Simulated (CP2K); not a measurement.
# CH2F2 (difluoromethane) at B3LYP/6-31G(d) (spherical functions), part 2 of 2

CP2K 2026.2. The steps go on from the part before.

### Step 3. The distorted shape

run.inp

```
&GLOBAL
  PROJECT run
  RUN_TYPE ENERGY
  PRINT_LEVEL MEDIUM
&END GLOBAL

&FORCE_EVAL
  METHOD QS
  &DFT
    BASIS_SET_FILE_NAME ./6_31gs.basis
    POTENTIAL_FILE_NAME POTENTIAL
    CHARGE 0
    MULTIPLICITY 1
    ! Quickstep
    &QS
      METHOD GAPW
      EPS_DEFAULT 1.0E-10
    &END QS
    ! real-space grids
    &MGRID
      CUTOFF 280
      REL_CUTOFF 50
      NGRIDS 4
    &END MGRID
    &POISSON
      PERIODIC NONE
      POISSON_SOLVER WAVELET
    &END POISSON
    ! self-consistent field
    &SCF
      SCF_GUESS ATOMIC
      EPS_SCF 1.0E-06
      MAX_SCF 40
      &OT ON
        MINIMIZER CG
        PRECONDITIONER FULL_ALL
      &END OT
      &OUTER_SCF
        EPS_SCF 1.0E-06
        MAX_SCF 8
      &END OUTER_SCF
    &END SCF
    &XC
      &XC_FUNCTIONAL
        &HYB_GGA_XC_B3LYP
        &END HYB_GGA_XC_B3LYP
      &END XC_FUNCTIONAL
      &HF
        FRACTION 0.2
        &SCREENING
          EPS_SCHWARZ 1.0E-10
          SCREEN_ON_INITIAL_P F
        &END SCREENING
        &INTERACTION_POTENTIAL
          POTENTIAL_TYPE COULOMB
        &END INTERACTION_POTENTIAL
        &MEMORY
          MAX_MEMORY 1050
        &END MEMORY
      &END HF
    &END XC
    &PRINT
      &MOMENTS
        PERIODIC F
        REFERENCE COM
        MAX_MOMENT 1
      &END MOMENTS
      &MO_CUBES
        NLUMO 1
        NHOMO -1
        WRITE_CUBE F
      &END MO_CUBES
      &LOWDIN ON
      &END LOWDIN
      &HIRSHFELD OFF
      &END HIRSHFELD
      &MO_MOLDEN ON
        NDIGITS 8
        NLUMO 1
      &END MO_MOLDEN
    &END PRINT
  &END DFT
  &SUBSYS
    &CELL
      ABC [angstrom] 12.9 12.9 12.9
      PERIODIC NONE
    &END CELL
    &COORD
      UNIT bohr
      F     -2.3801932    -1.6367731     2.7455377
      C     -0.3328639    -2.0300251     1.2704175
      F      1.7087962    -2.3367276     2.7736947
      H     -0.6216141    -3.7610142     0.1796676
      H      0.3123717     1.6331013    -1.3437842
    &END COORD
    &TOPOLOGY
      &CENTER_COORDINATES
      &END CENTER_COORDINATES
    &END TOPOLOGY
    &KIND F
      BASIS_SET 6-31Gs
      POTENTIAL ALL
      LEBEDEV_GRID 194
      RADIAL_GRID 100
    &END KIND
    &KIND C
      BASIS_SET 6-31Gs
      POTENTIAL ALL
      LEBEDEV_GRID 194
      RADIAL_GRID 100
    &END KIND
    &KIND H
      BASIS_SET 6-31Gs
      POTENTIAL ALL
      LEBEDEV_GRID 194
      RADIAL_GRID 100
    &END KIND
  &END SUBSYS
&END FORCE_EVAL
```

Command:

```sh
$ OMP_NUM_THREADS=1 cp2k.psmp -i run.inp -o run.out
```

Output:

```text
CP2K| version string:                                       CP2K version 2026.2
 CP2K| Input file name                                                   run.inp

 GLOBAL| Basis set file name                                      ./6_31gs.basis
 GLOBAL| Potential file name                                           POTENTIAL
 GLOBAL| Coordinate file name                                      __STD_INPUT__
 GLOBAL| Method name                                                        CP2K
 GLOBAL| Project name                                                        run
 GLOBAL| Run type                                                         ENERGY
 GLOBAL| FFT library                                                       FFTW3
 GLOBAL| Diagonalization library                                       ScaLAPACK
 GLOBAL| Global print level                                               MEDIUM
 GLOBAL| Total number of message passing processes                             1
 GLOBAL| Number of threads for this process                                    1
 GLOBAL| CPU model name                                                  UNKNOWN

 CELL| Volume [angstrom^3]:                                          2146.689000
 CELL| Vector a [angstrom]:      12.900     0.000     0.000   |a| =    12.900000
 CELL| Vector b [angstrom]:       0.000    12.900     0.000   |b| =    12.900000
 CELL| Vector c [angstrom]:       0.000     0.000    12.900   |c| =    12.900000
 CELL| Angle (b,c), alpha [degree]:                                    90.000000
 CELL| Angle (a,c), beta  [degree]:                                    90.000000
 CELL| Angle (a,b), gamma [degree]:                                    90.000000
 CELL| Numerically orthorhombic:                                             YES
 CELL| Periodicity                                                          NONE

 GENERATE|  Preliminary Number of Bonds generated:                             0
 GENERATE|  Achieved consistency in connectivity generation.

 DFT| Spin restricted Kohn-Sham (RKS) calculation                            RKS
 DFT| Multiplicity                                                             1
 DFT| Number of spin states                                                    1
 DFT| Charge                                                                   0
 DFT| Self-interaction correction (SIC)                                       NO
 DFT| Cutoffs: density                                              1.000000E-10
 DFT|          gradient                                             1.000000E-10
 DFT|          tau                                                  1.000000E-10
 DFT|          cutoff_smoothing_range                               0.000000E+00
 DFT| XC density smoothing                                                  NONE
 DFT| XC derivatives                                                          PW

 FUNCTIONAL| HYB_GGA_XC_B3LYP:
 FUNCTIONAL| {scale=1.000, spin-unpolarized}

 QS| Method:                                                                GAPW
 QS| Density plane wave grid type                        NON-SPHERICAL FULLSPACE
 QS| Number of grid levels:                                                    4
 QS| Density cutoff [a.u.]:                                                140.0
 QS| Multi grid cutoff [a.u.]: 1) grid level                               140.0
 QS|                           2) grid level                                46.7
 QS|                           3) grid level                                15.6
 QS|                           4) grid level                                 5.2
 QS| Grid level progression factor:                                          3.0
 QS| Relative density cutoff [a.u.]:                                        25.0
 QS| Interaction thresholds: eps_pgf_orb:                                1.0E-05
 QS|                         eps_filter_matrix:                          0.0E+00
 QS|                         eps_core_charge:                            1.0E-12
 QS|                         eps_rho_gspace:                             1.0E-10
 QS|                         eps_rho_rspace:                             1.0E-10
 QS|                         eps_gvg_rspace:                             1.0E-05
 QS|                         eps_ppl:                                    1.0E-02
 QS|                         eps_ppnl:                                   1.0E-07
 QS| GAPW|      One center basis from orbital basis primitives
 QS| GAPW|                   eps_fit:                                    1.0E-04
 QS| GAPW|                   eps_iso:                                    1.0E-12
 QS| GAPW|                   eps_svd:                                    1.0E-08
 QS| GAPW|                   eps_cpc:                                    1.0E-10
 QS| GAPW|   atom-r-grid: quadrature:                                     GC_LOG
 QS| GAPW|      atom-s-grid:  max l :                                          4
 QS| GAPW|      max_l_rho0 :                                                   2

 ATOMIC KIND INFORMATION

  1. Atomic kind: F                                     Number of atoms:       2

     Orbital Basis Set                                                    6-31Gs

       Number of orbital shell sets:                                           4
       Number of orbital shells:                                               6
       Number of primitive Cartesian functions:                               11
[... 191 lines left out ...]
  Step     Update method      Time    Convergence         Total energy    Change
[... 19 lines left out ...]
  Core Hamiltonian energy:                                    -16.00212979023569
  Hartree energy:                                              52.76434667231565
  Exchange-correlation energy:                                 -7.75441250962421
  Hartree-Fock Exchange energy:                                -5.14910487952131
[... 4 lines left out ...]
  Total energy:                                              -238.80231746055853
[... 1 line left out ...]
  outer SCF iter =    1 RMS gradient =   0.38E-03 energy =       -238.8023174606
[... 10 lines left out ...]
  Step     Update method      Time    Convergence         Total energy    Change
  ------------------------------------------------------------------------------
     1 OT CG       0.15E+00    5.6     0.00058055      -238.8023071920  1.03E-05
     - OT LS       0.22E+00    2.0                     -238.8023269460
     2 OT CG       0.22E+00    2.7     0.00031259      -238.8023289999 -2.18E-05
[... 7 lines of this table left out ...]
     6 OT CG       0.20E+00    2.7     0.00000093      -238.8023315724 -1.35E-09

  *** SCF run converged in     6 steps ***

  Electronic density on regular grids:        -18.1208609414        7.8791390586
  Core density on regular grids:               26.0000000000        0.0000000000
  Hard and soft densities (Lebedev):          -31.8309237394      -23.9517318210
  Total Rho_soft + Rho1_hard - Rho1_soft      -26.0000528598
  Total charge density (r-space):              -0.0000528598
  Total Rho_soft + Rho0_soft (g-space):        -0.0000545113

  Overlap energy of the core charge distribution:               0.00000082653993
  Self energy of the core charge distribution:               -241.06047390638633
  Core Hamiltonian energy:                                    -15.99769875747721
  Hartree energy:                                              52.75970132960318
  Exchange-correlation energy:                                 -7.75449517791750
  Hartree-Fock Exchange energy:                                -5.14928170130812

  GAPW| Exc from hard and soft atomic rho1:                   -13.99573177080524
  GAPW| local Eh = 1 center integrals:                         -7.60435241469146

  Total energy:                                              -238.80233157244280

  outer SCF iter =    2 RMS gradient =   0.93E-06 energy =       -238.8023315724
  outer SCF loop converged in   2 iterations or   90 steps

  Using OT eigensolver for additional unoccupied orbitals spin            1
  Lowest Eigenvalues of the unoccupied subspace spin            1
 -----------------------------------------------------
 OT| Eigensolver reached convergence in 95 iterations
      -0.12587854

 MO_MOLDEN| Writing      1 unoccupied orbitals to molden file

 !-----------------------------------------------------------------------------!
                     Mulliken Population Analysis

 #  Atom  Element  Kind  Atomic population                           Net charge
       1     F        1          9.245842                             -0.245842
       2     C        2          5.575605                              0.424395
       3     F        1          9.245848                             -0.245848
       4     H        3          0.832269                              0.167731
       5     H        3          1.100435                             -0.100435
 # Total charge                             26.000000                 -0.000000

 !-----------------------------------------------------------------------------!

 LOWDIN POPULATION ANALYSIS

 #  Atom  Element  Kind  Atomic population                           Net charge
       1     F        1          9.080568                             -0.080568
       2     C        2          5.876115                              0.123885
       3     F        1          9.080576                             -0.080576
       4     H        3          0.869496                              0.130504
       5     H        3          1.093244                             -0.093244
 # Total charge                             26.000000                 -0.000000

 ELECTRIC/MAGNETIC MOMENTS
  Reference Point [Bohr]             12.19640464     11.29170656     13.76009326
  Charges
    Electronic=    -26.00000000    Core=    26.00000000    Total=    -0.00000000
  Dipoles are based on the traditional operator.
  Dipole moment [Debye]
    X= -0.2672554E+00 Y= -0.1575641E+01 Z= -0.3663915E+00  Total=      1.6396070

  Eigenvalues of the occupied subspace spin            1
 ---------------------------------------------
     -24.74126994    -24.74123629    -10.39899156     -1.28262746
      -1.22563483     -0.70748808     -0.57336747     -0.56938310
      -0.51424748     -0.44585650     -0.42718051     -0.42200886
      -0.25851942
 Fermi Energy [eV] :   -7.034671

  Using OT eigensolver for additional unoccupied orbitals spin            1
  Lowest Eigenvalues of the unoccupied subspace spin            1
 -----------------------------------------------------
 OT| Eigensolver reached convergence in 95 iterations
      -0.12587854

 HOMO - LUMO gap [eV] :    3.609342

 ENERGY| Total FORCE_EVAL ( QS ) energy [hartree]           -238.802331572442796

 MEMORY| Estimated peak process memory [MiB]                                 908

 -------------------------------------------------------------------------------
 ----                             MULTIGRID INFO                            ----
 -------------------------------------------------------------------------------
 count for grid        1:           4320          cutoff [a.u.]          140.00
 count for grid        2:            489          cutoff [a.u.]           46.67
 count for grid        3:            112          cutoff [a.u.]           15.56
 count for grid        4:             12          cutoff [a.u.]            5.19
 total gridlevel count  :           4933

 -------------------------------------------------------------------------------
 -                                                                             -
 -                                T I M I N G                                  -
 -                                                                             -
 -------------------------------------------------------------------------------
 SUBROUTINE                       CALLS  ASD         SELF TIME        TOTAL TIME
                                MAXIMUM       AVERAGE  MAXIMUM  AVERAGE  MAXIMUM
 CP2K                                 1  1.0    0.084    0.084  228.533  228.533
 qs_energies                          1  2.0    0.000    0.000  227.812  227.812
 scf_env_do_scf                       1  3.0    0.000    0.000  226.671  226.671
 scf_env_do_scf_inner_loop           90  4.0    0.009    0.009  219.752  219.752
 qs_ks_update_qs_env                 92  5.0    0.001    0.001  199.331  199.331
 rebuild_ks_matrix                   90  6.0    0.000    0.000  199.325  199.325
 qs_ks_build_kohn_sham_matrix        90  7.0    0.017    0.017  199.325  199.325
 fft_wrap_pw1pw2                   1409  9.9    0.032    0.032  126.308  126.308
 fft_wrap_pw1pw2_140                998 11.3   11.803   11.803  123.840  123.840
 qs_vxc_create                       90  8.0    0.002    0.002   88.002   88.002
 pw_poisson_solve                    90  8.0    4.375    4.375   64.391   64.391
 fft3d_s                           1410 11.9   63.150   63.150   63.159   63.159
 xc_vxc_pw_create                    46  9.0    0.614    0.614   60.551   60.551
 xc_rho_set_and_dset_create          90 10.0    0.934    0.934   58.670   58.670
 xc_pw_derive                       408 11.0    0.006    0.006   51.450   51.450
 -------------------------------------------------------------------------------

 -------------------------------------------------------------------------------
```

It took 3.8 min on 1 thread of Arm Neoverse V1, shared host; peak memory 0.96 GiB.

### Step 4. What came out

This closing draws on all 2 parts.

At B3LYP/6-31G* (spherical functions):

| quantity | value |
| --- | --- |
| first shape: total energy | -238.96986 Eh |
| first shape: dipole moment | 1.69 D |
| first shape: HOMO energy | -9.14 eV |
| first shape: LUMO energy | 2.95 eV |
| first shape: HOMO–LUMO gap | 12.09 eV |
| distorted shape: total energy | -238.80233 Eh |
| distorted shape: dipole moment | 1.64 D |
| distorted shape: HOMO energy | -7.03 eV |
| distorted shape: LUMO energy | -3.43 eV |
| distorted shape: HOMO–LUMO gap | 3.61 eV |
| energy change with the C2–H5 bond stretched from 1.094 to 2.406 Å | 4.559 eV |

What this shows: One bond (distorted shape) is far stretched, which a spin-restricted single reference describes badly; a broken-symmetry solution may lie lower. With the C2–H5 bond stretched from 1.094 to 2.406 Å the energy rises by 4.56 eV (105 kcal/mol). The first shape isn't relaxed at this level, so the change isn't measured from a minimum. A restricted reference can't describe the breaking bond well at this length. The measured dipole moment is 1.97 D (NIST CCCBDB); the computed value is 0.28 D (14 %) too low.
